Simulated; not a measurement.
# B2H (doublet): one geometry, many settings at scale of all distances = 1.751, part 2 of 3

Gaussian basis; the settings change from run to run.

## 5. MRCISD+Q(7,5)/6-31G

Input file in.yaml:

```yaml
crystal:
  periodic: [false, false, false]
  atoms:
    - {symbol: B, position_ang: [0.000000, 0.000000, 0.201521]}
    - {symbol: B, position_ang: [0.000000, 0.000000, -2.464747]}
    - {symbol: H, position_ang: [0.000000, 0.000000, 2.263226]}
basis:
  gaussian: {orbitals: 6-31G}
magnetization: {spin_polarized: false, initial_magnetization: 1}
correlation: {method: fic_mrcisd_q, electrons: outside_noble_gas, active_space: {window: {electrons: 7, orbitals: 5}, states: [{multiplicity: 2, weights: [1, 0.5, 1]}, {multiplicity: 4, weights: [1]}]}}
accuracy: high
```

Run with:

```bash
$ dft run in.yaml --threads 1 --pin off --events-out ev --progress --plain --max-ram 2393MiB
```

Output:

```text
Functional definition: HF
  name "HF"
  cite "Fock, Z. Phys. 61, 126 (1930) doi:10.1007/BF01340294"
  parent pbe
  exchange = exact_x
  correlation = 0
459 factors; integrals over basis functions are off by at most 4.3e-9 eV
mean field evaluation 1: about -1345.9978 eV, gradient 1.2e1 eV
mean field evaluation 2: about -1345.9985 eV, gradient 1.2e1 eV
mean field evaluation 4: about -1347.8940 eV, gradient 2.7e0 eV
mean field evaluation 8: about -1348.2147 eV, gradient 2.4e-1 eV
mean field evaluation 16: about -1348.2178 eV, gradient 2.2e-8 eV
mean field evaluation 32: about -1347.5039 eV, gradient 3.1e-1 eV
mean field evaluation 64: about -1347.5042 eV, gradient 7.6e-8 eV
mean field evaluation 96: about -1345.7960 eV, gradient 6.1e0 eV
mean field evaluation 128: about -1348.1333 eV, gradient 3.5e0 eV
mean field -1348.21782483 eV, -49.5460912078 hartree, gradient 2.2e-8 eV, S^2 0.750000; 13 other end points of the search recorded, 0 dependent functions left out
reference -1348.21782483 eV, -49.5460912078 hartree; 6, 5 occupied and 14, 15 virtual orbitals, 459 factors
state -1347.80113009 eV, -49.5307779584 hartree
state -1347.48996893 eV, -49.5193429968 hartree
state -1346.84727015 eV, -49.4957242522 hartree
contracted CI cycle   1: correlation 0.00000000 eV, 0.0000000000 hartree, residual 9.24e0 eV
contracted CI cycle   2: correlation -3.08208724 eV, -0.1132646171 hartree, residual 3.52e0 eV
contracted CI cycle   3: correlation -3.56590890 eV, -0.1310447350 hartree, residual 1.25e0 eV
contracted CI cycle   4: correlation -3.61709928 eV, -0.1329259469 hartree, residual 4.42e-1 eV
contracted CI cycle   5: correlation -3.62641580 eV, -0.1332683225 hartree, residual 2.98e-1 eV
contracted CI cycle   6: correlation -3.63181407 eV, -0.1334667055 hartree, residual 2.13e-1 eV
contracted CI cycle   7: correlation -3.63361086 eV, -0.1335327363 hartree, residual 1.04e-1 eV
contracted CI cycle   8: correlation -3.63403942 eV, -0.1335484854 hartree, residual 5.54e-2 eV
contracted CI cycle   9: correlation -3.63416207 eV, -0.1335529928 hartree, residual 3.00e-2 eV
contracted CI cycle  10: correlation -3.63419725 eV, -0.1335542856 hartree, residual 1.52e-2 eV
contracted CI cycle  11: correlation -3.63420531 eV, -0.1335545819 hartree, residual 7.48e-3 eV
contracted CI cycle  12: correlation -3.63420748 eV, -0.1335546614 hartree, residual 3.85e-3 eV
contracted CI cycle  13: correlation -3.63420808 eV, -0.1335546835 hartree, residual 2.14e-3 eV
contracted CI cycle  14: correlation -3.63420824 eV, -0.1335546896 hartree, residual 1.03e-3 eV
contracted CI cycle  15: correlation -3.63420829 eV, -0.1335546911 hartree, residual 5.38e-4 eV
contracted CI cycle  16: correlation -3.63420830 eV, -0.1335546916 hartree, residual 3.06e-4 eV
contracted CI cycle  17: correlation -3.63420830 eV, -0.1335546917 hartree, residual 1.56e-4 eV
contracted CI cycle  18: correlation -3.63420830 eV, -0.1335546918 hartree, residual 8.22e-5 eV
contracted CI cycle  19: correlation -3.63420830 eV, -0.1335546918 hartree, residual 5.64e-5 eV
contracted CI cycle  20: correlation -3.63420830 eV, -0.1335546918 hartree, residual 3.24e-5 eV
contracted CI cycle  21: correlation -3.63420830 eV, -0.1335546918 hartree, residual 1.28e-5 eV
contracted CI cycle  22: correlation -3.63420830 eV, -0.1335546918 hartree, residual 4.87e-6 eV
contracted CI cycle  23: correlation -3.63420830 eV, -0.1335546918 hartree, residual 2.24e-6 eV
contracted CI cycle  24: correlation -3.63420830 eV, -0.1335546918 hartree, residual 1.08e-6 eV
state -1347.80113009 eV, -49.5307779584 hartree; corrected -1352.43765125 eV, -49.7011669683 hartree
contracted CI cycle   1: correlation 0.00000000 eV, 0.0000000000 hartree, residual 8.33e0 eV
contracted CI cycle   2: correlation -2.46177215 eV, -0.0904684577 hartree, residual 2.89e0 eV
contracted CI cycle   3: correlation -2.77262467 eV, -0.1018920774 hartree, residual 1.07e0 eV
contracted CI cycle   4: correlation -2.80963656 eV, -0.1032522391 hartree, residual 3.35e-1 eV
contracted CI cycle   5: correlation -2.81397056 eV, -0.1034115107 hartree, residual 1.64e-1 eV
contracted CI cycle   6: correlation -2.81583582 eV, -0.1034800578 hartree, residual 1.39e-1 eV
contracted CI cycle   7: correlation -2.81683861 eV, -0.1035169096 hartree, residual 8.87e-2 eV
contracted CI cycle   8: correlation -2.81719317 eV, -0.1035299394 hartree, residual 4.83e-2 eV
contracted CI cycle   9: correlation -2.81729831 eV, -0.1035338033 hartree, residual 3.06e-2 eV
contracted CI cycle  10: correlation -2.81734527 eV, -0.1035355291 hartree, residual 1.82e-2 eV
contracted CI cycle  11: correlation -2.81735909 eV, -0.1035360368 hartree, residual 1.06e-2 eV
contracted CI cycle  12: correlation -2.81736309 eV, -0.1035361838 hartree, residual 5.53e-3 eV
contracted CI cycle  13: correlation -2.81736432 eV, -0.1035362293 hartree, residual 2.91e-3 eV
contracted CI cycle  14: correlation -2.81736470 eV, -0.1035362429 hartree, residual 1.69e-3 eV
contracted CI cycle  15: correlation -2.81736482 eV, -0.1035362473 hartree, residual 9.90e-4 eV
contracted CI cycle  16: correlation -2.81736486 eV, -0.1035362488 hartree, residual 5.04e-4 eV
contracted CI cycle  17: correlation -2.81736487 eV, -0.1035362492 hartree, residual 2.53e-4 eV
contracted CI cycle  18: correlation -2.81736487 eV, -0.1035362493 hartree, residual 1.24e-4 eV
contracted CI cycle  19: correlation -2.81736487 eV, -0.1035362493 hartree, residual 5.19e-5 eV
contracted CI cycle  20: correlation -2.81736487 eV, -0.1035362493 hartree, residual 2.51e-5 eV
contracted CI cycle  21: correlation -2.81736487 eV, -0.1035362493 hartree, residual 1.27e-5 eV
contracted CI cycle  22: correlation -2.81736487 eV, -0.1035362493 hartree, residual 5.87e-6 eV
contracted CI cycle  23: correlation -2.81736487 eV, -0.1035362493 hartree, residual 3.01e-6 eV
contracted CI cycle  24: correlation -2.81736487 eV, -0.1035362493 hartree, residual 1.96e-6 eV
contracted CI cycle  25: correlation -2.81736487 eV, -0.1035362493 hartree, residual 1.37e-6 eV
contracted CI cycle  26: correlation -2.81736487 eV, -0.1035362493 hartree, residual 8.23e-7 eV
contracted CI cycle  27: correlation -2.81736487 eV, -0.1035362493 hartree, residual 4.54e-7 eV
state -1347.48996893 eV, -49.5193429968 hartree; corrected -1350.75674571 eV, -49.6393948290 hartree
contracted CI cycle   1: correlation 0.00000000 eV, 0.0000000000 hartree, residual 8.50e0 eV
contracted CI cycle   2: correlation -2.68386399 eV, -0.0986301826 hartree, residual 2.97e0 eV
contracted CI cycle   3: correlation -3.01402968 eV, -0.1107635479 hartree, residual 1.09e0 eV
contracted CI cycle   4: correlation -3.05501419 eV, -0.1122697007 hartree, residual 3.90e-1 eV
contracted CI cycle   5: correlation -3.06182048 eV, -0.1125198271 hartree, residual 2.55e-1 eV
contracted CI cycle   6: correlation -3.06612878 eV, -0.1126781544 hartree, residual 2.07e-1 eV
contracted CI cycle   7: correlation -3.06794154 eV, -0.1127447720 hartree, residual 1.27e-1 eV
contracted CI cycle   8: correlation -3.06859501 eV, -0.1127687866 hartree, residual 7.34e-2 eV
contracted CI cycle   9: correlation -3.06888497 eV, -0.1127794426 hartree, residual 5.47e-2 eV
contracted CI cycle  10: correlation -3.06902010 eV, -0.1127844083 hartree, residual 3.09e-2 eV
contracted CI cycle  11: correlation -3.06906267 eV, -0.1127859727 hartree, residual 1.67e-2 eV
contracted CI cycle  12: correlation -3.06907752 eV, -0.1127865184 hartree, residual 1.08e-2 eV
contracted CI cycle  13: correlation -3.06908352 eV, -0.1127867392 hartree, residual 7.24e-3 eV
contracted CI cycle  14: correlation -3.06908601 eV, -0.1127868306 hartree, residual 4.53e-3 eV
contracted CI cycle  15: correlation -3.06908703 eV, -0.1127868682 hartree, residual 3.53e-3 eV
contracted CI cycle  16: correlation -3.06908760 eV, -0.1127868890 hartree, residual 2.17e-3 eV
contracted CI cycle  17: correlation -3.06908778 eV, -0.1127868956 hartree, residual 1.16e-3 eV
contracted CI cycle  18: correlation -3.06908783 eV, -0.1127868974 hartree, residual 5.82e-4 eV
contracted CI cycle  19: correlation -3.06908784 eV, -0.1127868980 hartree, residual 3.83e-4 eV
contracted CI cycle  20: correlation -3.06908785 eV, -0.1127868983 hartree, residual 2.75e-4 eV
contracted CI cycle  21: correlation -3.06908785 eV, -0.1127868984 hartree, residual 1.51e-4 eV
contracted CI cycle  22: correlation -3.06908786 eV, -0.1127868984 hartree, residual 7.59e-5 eV
contracted CI cycle  23: correlation -3.06908786 eV, -0.1127868984 hartree, residual 4.79e-5 eV
contracted CI cycle  24: correlation -3.06908786 eV, -0.1127868984 hartree, residual 3.25e-5 eV
contracted CI cycle  25: correlation -3.06908786 eV, -0.1127868984 hartree, residual 1.65e-5 eV
contracted CI cycle  26: correlation -3.06908786 eV, -0.1127868984 hartree, residual 7.78e-6 eV
contracted CI cycle  27: correlation -3.06908786 eV, -0.1127868984 hartree, residual 4.75e-6 eV
contracted CI cycle  28: correlation -3.06908786 eV, -0.1127868984 hartree, residual 2.93e-6 eV
contracted CI cycle  29: correlation -3.06908786 eV, -0.1127868984 hartree, residual 1.51e-6 eV
state -1346.84727015 eV, -49.4957242522 hartree; corrected -1350.49613952 eV, -49.6298177280 hartree
state -1347.57690392 eV, -49.5225377986 hartree
contracted CI cycle   1: correlation 0.00000000 eV, 0.0000000000 hartree, residual 8.28e0 eV
contracted CI cycle   2: correlation -2.45931293 eV, -0.0903780832 hartree, residual 2.85e0 eV
contracted CI cycle   3: correlation -2.76235602 eV, -0.1015147115 hartree, residual 1.05e0 eV
contracted CI cycle   4: correlation -2.79884390 eV, -0.1028556162 hartree, residual 3.40e-1 eV
contracted CI cycle   5: correlation -2.80411558 eV, -0.1030493468 hartree, residual 2.20e-1 eV
contracted CI cycle   6: correlation -2.80763807 eV, -0.1031787959 hartree, residual 1.85e-1 eV
contracted CI cycle   7: correlation -2.80908147 eV, -0.1032318398 hartree, residual 9.77e-2 eV
contracted CI cycle   8: correlation -2.80949026 eV, -0.1032468628 hartree, residual 5.17e-2 eV
contracted CI cycle   9: correlation -2.80962433 eV, -0.1032517897 hartree, residual 3.77e-2 eV
contracted CI cycle  10: correlation -2.80967730 eV, -0.1032537362 hartree, residual 1.95e-2 eV
contracted CI cycle  11: correlation -2.80969200 eV, -0.1032542765 hartree, residual 9.75e-3 eV
contracted CI cycle  12: correlation -2.80969550 eV, -0.1032544053 hartree, residual 5.02e-3 eV
contracted CI cycle  13: correlation -2.80969638 eV, -0.1032544374 hartree, residual 2.39e-3 eV
contracted CI cycle  14: correlation -2.80969658 eV, -0.1032544450 hartree, residual 1.14e-3 eV
contracted CI cycle  15: correlation -2.80969664 eV, -0.1032544469 hartree, residual 7.04e-4 eV
contracted CI cycle  16: correlation -2.80969666 eV, -0.1032544476 hartree, residual 4.46e-4 eV
contracted CI cycle  17: correlation -2.80969666 eV, -0.1032544479 hartree, residual 2.49e-4 eV
contracted CI cycle  18: correlation -2.80969667 eV, -0.1032544480 hartree, residual 1.10e-4 eV
contracted CI cycle  19: correlation -2.80969667 eV, -0.1032544480 hartree, residual 5.27e-5 eV
contracted CI cycle  20: correlation -2.80969667 eV, -0.1032544480 hartree, residual 3.84e-5 eV
contracted CI cycle  21: correlation -2.80969667 eV, -0.1032544480 hartree, residual 2.24e-5 eV
contracted CI cycle  22: correlation -2.80969667 eV, -0.1032544480 hartree, residual 1.02e-5 eV
contracted CI cycle  23: correlation -2.80969667 eV, -0.1032544480 hartree, residual 4.68e-6 eV
contracted CI cycle  24: correlation -2.80969667 eV, -0.1032544480 hartree, residual 2.18e-6 eV
state -1347.57690392 eV, -49.5225377986 hartree; corrected -1350.84565276 eV, -49.6426621030 hartree
state -1348.26850795 eV, -49.5479537780 hartree
state -1346.81598090 eV, -49.4945743933 hartree
state -1346.36235837 eV, -49.4779040729 hartree
contracted CI cycle   1: correlation 0.00000000 eV, 0.0000000000 hartree, residual 9.05e0 eV
contracted CI cycle   2: correlation -2.73733578 eV, -0.1005952345 hartree, residual 3.47e0 eV
contracted CI cycle   3: correlation -3.21443718 eV, -0.1181283877 hartree, residual 1.43e0 eV
contracted CI cycle   4: correlation -3.27736644 eV, -0.1204409950 hartree, residual 4.67e-1 eV
contracted CI cycle   5: correlation -3.28510852 eV, -0.1207255113 hartree, residual 2.13e-1 eV
contracted CI cycle   6: correlation -3.28716359 eV, -0.1208010337 hartree, residual 1.18e-1 eV
contracted CI cycle   7: correlation -3.28779269 eV, -0.1208241530 hartree, residual 6.40e-2 eV
contracted CI cycle   8: correlation -3.28795797 eV, -0.1208302267 hartree, residual 3.10e-2 eV
contracted CI cycle   9: correlation -3.28799742 eV, -0.1208316764 hartree, residual 1.61e-2 eV
contracted CI cycle  10: correlation -3.28800706 eV, -0.1208320308 hartree, residual 7.89e-3 eV
contracted CI cycle  11: correlation -3.28800947 eV, -0.1208321192 hartree, residual 3.69e-3 eV
contracted CI cycle  12: correlation -3.28800997 eV, -0.1208321379 hartree, residual 1.68e-3 eV
contracted CI cycle  13: correlation -3.28801007 eV, -0.1208321414 hartree, residual 7.38e-4 eV
contracted CI cycle  14: correlation -3.28801009 eV, -0.1208321420 hartree, residual 2.95e-4 eV
contracted CI cycle  15: correlation -3.28801009 eV, -0.1208321421 hartree, residual 1.19e-4 eV
contracted CI cycle  16: correlation -3.28801009 eV, -0.1208321421 hartree, residual 6.14e-5 eV
contracted CI cycle  17: correlation -3.28801009 eV, -0.1208321421 hartree, residual 3.27e-5 eV
contracted CI cycle  18: correlation -3.28801009 eV, -0.1208321421 hartree, residual 1.17e-5 eV
contracted CI cycle  19: correlation -3.28801009 eV, -0.1208321421 hartree, residual 4.07e-6 eV
contracted CI cycle  20: correlation -3.28801009 eV, -0.1208321421 hartree, residual 1.43e-6 eV
contracted CI cycle  21: correlation -3.28801009 eV, -0.1208321421 hartree, residual 5.39e-7 eV
contracted CI cycle  22: correlation -3.28801009 eV, -0.1208321421 hartree, residual 2.01e-7 eV
state -1348.26850795 eV, -49.5479537780 hartree; corrected -1352.19765434 eV, -49.6923472446 hartree
contracted CI cycle   1: correlation 0.00000000 eV, 0.0000000000 hartree, residual 8.73e0 eV
contracted CI cycle   2: correlation -2.82155745 eV, -0.1036903236 hartree, residual 3.11e0 eV
contracted CI cycle   3: correlation -3.18638352 eV, -0.1170974346 hartree, residual 1.12e0 eV
contracted CI cycle   4: correlation -3.22677572 eV, -0.1185818204 hartree, residual 3.33e-1 eV
contracted CI cycle   5: correlation -3.23049640 eV, -0.1187185529 hartree, residual 1.08e-1 eV
contracted CI cycle   6: correlation -3.23103661 eV, -0.1187384053 hartree, residual 5.99e-2 eV
contracted CI cycle   7: correlation -3.23125796 eV, -0.1187465397 hartree, residual 4.66e-2 eV
contracted CI cycle   8: correlation -3.23137162 eV, -0.1187507168 hartree, residual 2.59e-2 eV
contracted CI cycle   9: correlation -3.23140058 eV, -0.1187517810 hartree, residual 1.27e-2 eV
contracted CI cycle  10: correlation -3.23140804 eV, -0.1187520551 hartree, residual 6.54e-3 eV
contracted CI cycle  11: correlation -3.23141033 eV, -0.1187521394 hartree, residual 4.15e-3 eV
contracted CI cycle  12: correlation -3.23141110 eV, -0.1187521675 hartree, residual 2.30e-3 eV
contracted CI cycle  13: correlation -3.23141130 eV, -0.1187521750 hartree, residual 1.03e-3 eV
contracted CI cycle  14: correlation -3.23141134 eV, -0.1187521765 hartree, residual 4.38e-4 eV
contracted CI cycle  15: correlation -3.23141135 eV, -0.1187521768 hartree, residual 1.82e-4 eV
contracted CI cycle  16: correlation -3.23141135 eV, -0.1187521768 hartree, residual 7.12e-5 eV
contracted CI cycle  17: correlation -3.23141135 eV, -0.1187521768 hartree, residual 3.06e-5 eV
contracted CI cycle  18: correlation -3.23141135 eV, -0.1187521768 hartree, residual 1.32e-5 eV
contracted CI cycle  19: correlation -3.23141135 eV, -0.1187521768 hartree, residual 5.37e-6 eV
contracted CI cycle  20: correlation -3.23141135 eV, -0.1187521768 hartree, residual 2.10e-6 eV
contracted CI cycle  21: correlation -3.23141135 eV, -0.1187521768 hartree, residual 8.39e-7 eV
contracted CI cycle  22: correlation -3.23141135 eV, -0.1187521768 hartree, residual 2.91e-7 eV
state -1346.81598090 eV, -49.4945743933 hartree; corrected -1350.67190570 eV, -49.6362770163 hartree
contracted CI cycle   1: correlation 0.00000000 eV, 0.0000000000 hartree, residual 9.78e0 eV
contracted CI cycle   2: correlation -3.81163361 eV, -0.1400749515 hartree, residual 3.90e0 eV
contracted CI cycle   3: correlation -4.45114606 eV, -0.1635766005 hartree, residual 1.41e0 eV
contracted CI cycle   4: correlation -4.52227583 eV, -0.1661905713 hartree, residual 5.39e-1 eV
contracted CI cycle   5: correlation -4.53471257 eV, -0.1666476132 hartree, residual 2.70e-1 eV
contracted CI cycle   6: correlation -4.53798248 eV, -0.1667677800 hartree, residual 1.51e-1 eV
contracted CI cycle   7: correlation -4.53895020 eV, -0.1668033433 hartree, residual 7.45e-2 eV
contracted CI cycle   8: correlation -4.53917102 eV, -0.1668114584 hartree, residual 3.50e-2 eV
contracted CI cycle   9: correlation -4.53921854 eV, -0.1668132044 hartree, residual 1.60e-2 eV
contracted CI cycle  10: correlation -4.53922910 eV, -0.1668135928 hartree, residual 8.15e-3 eV
contracted CI cycle  11: correlation -4.53923229 eV, -0.1668137098 hartree, residual 4.90e-3 eV
contracted CI cycle  12: correlation -4.53923335 eV, -0.1668137489 hartree, residual 2.67e-3 eV
contracted CI cycle  13: correlation -4.53923366 eV, -0.1668137603 hartree, residual 1.30e-3 eV
contracted CI cycle  14: correlation -4.53923373 eV, -0.1668137629 hartree, residual 6.49e-4 eV
contracted CI cycle  15: correlation -4.53923375 eV, -0.1668137635 hartree, residual 3.46e-4 eV
contracted CI cycle  16: correlation -4.53923376 eV, -0.1668137637 hartree, residual 2.10e-4 eV
contracted CI cycle  17: correlation -4.53923376 eV, -0.1668137638 hartree, residual 1.12e-4 eV
contracted CI cycle  18: correlation -4.53923376 eV, -0.1668137638 hartree, residual 4.92e-5 eV
contracted CI cycle  19: correlation -4.53923376 eV, -0.1668137638 hartree, residual 2.17e-5 eV
contracted CI cycle  20: correlation -4.53923376 eV, -0.1668137638 hartree, residual 8.76e-6 eV
contracted CI cycle  21: correlation -4.53923376 eV, -0.1668137638 hartree, residual 3.17e-6 eV
contracted CI cycle  22: correlation -4.53923376 eV, -0.1668137638 hartree, residual 1.27e-6 eV
contracted CI cycle  23: correlation -4.53923376 eV, -0.1668137638 hartree, residual 5.05e-7 eV
contracted CI cycle  24: correlation -4.53923376 eV, -0.1668137638 hartree, residual 1.94e-7 eV
contracted CI cycle  25: correlation -4.53923376 eV, -0.1668137638 hartree, residual 8.06e-8 eV
state -1346.36235837 eV, -49.4779040729 hartree; corrected -1353.33730796 eV, -49.7342287426 hartree
state -1347.12834699 eV, -49.5060536354 hartree
contracted CI cycle   1: correlation 0.00000000 eV, 0.0000000000 hartree, residual 8.65e0 eV
contracted CI cycle   2: correlation -2.74801121 eV, -0.1009875494 hartree, residual 2.96e0 eV
contracted CI cycle   3: correlation -3.09164257 eV, -0.1136157687 hartree, residual 1.07e0 eV
contracted CI cycle   4: correlation -3.13004562 eV, -0.1150270550 hartree, residual 3.40e-1 eV
contracted CI cycle   5: correlation -3.13485424 eV, -0.1152037685 hartree, residual 1.71e-1 eV
contracted CI cycle   6: correlation -3.13699848 eV, -0.1152825680 hartree, residual 1.44e-1 eV
contracted CI cycle   7: correlation -3.13816171 eV, -0.1153253157 hartree, residual 9.11e-2 eV
contracted CI cycle   8: correlation -3.13850932 eV, -0.1153380902 hartree, residual 4.21e-2 eV
contracted CI cycle   9: correlation -3.13858544 eV, -0.1153408874 hartree, residual 2.22e-2 eV
contracted CI cycle  10: correlation -3.13860459 eV, -0.1153415914 hartree, residual 9.63e-3 eV
contracted CI cycle  11: correlation -3.13860821 eV, -0.1153417241 hartree, residual 4.23e-3 eV
contracted CI cycle  12: correlation -3.13860886 eV, -0.1153417480 hartree, residual 1.72e-3 eV
contracted CI cycle  13: correlation -3.13860897 eV, -0.1153417522 hartree, residual 6.92e-4 eV
contracted CI cycle  14: correlation -3.13860899 eV, -0.1153417529 hartree, residual 2.96e-4 eV
contracted CI cycle  15: correlation -3.13860899 eV, -0.1153417531 hartree, residual 1.26e-4 eV
contracted CI cycle  16: correlation -3.13860899 eV, -0.1153417531 hartree, residual 5.20e-5 eV
contracted CI cycle  17: correlation -3.13860899 eV, -0.1153417531 hartree, residual 1.99e-5 eV
contracted CI cycle  18: correlation -3.13860899 eV, -0.1153417531 hartree, residual 7.82e-6 eV
contracted CI cycle  19: correlation -3.13860899 eV, -0.1153417531 hartree, residual 3.19e-6 eV
contracted CI cycle  20: correlation -3.13860899 eV, -0.1153417531 hartree, residual 1.30e-6 eV
state -1347.12834699 eV, -49.5060536354 hartree; corrected -1350.85677121 eV, -49.6430706985 hartree
state -1348.26850795 eV, -49.5479537780 hartree; corrected -1352.19765434 eV, -49.6923472446 hartree
state -1346.81598090 eV, -49.4945743933 hartree; corrected -1350.67190570 eV, -49.6362770163 hartree
state -1346.36235837 eV, -49.4779040729 hartree; corrected -1353.33730796 eV, -49.7342287426 hartree
state -1347.12834699 eV, -49.5060536354 hartree; corrected -1350.85677121 eV, -49.6430706985 hartree
WARN: the results are in doubt because another end's mean lies 0.229 eV lower, and its corrected mean 0.734 eV higher
Total energy: -1351.92219611 eV, -49.6822243411 hartree
In doubt: another end's mean lies 0.229 eV lower, and its corrected mean 0.734 eV higher
```

Wall time 2.6 s (1 thread of Arm Neoverse V1, shared host).

From the report: 13 determinants; active occupations (of the averaged states) 1.99, 1.98, 1.56, 0.73, 0.73. The program marks this result as in doubt; its last lines say why.

[end of part 2 of 3]
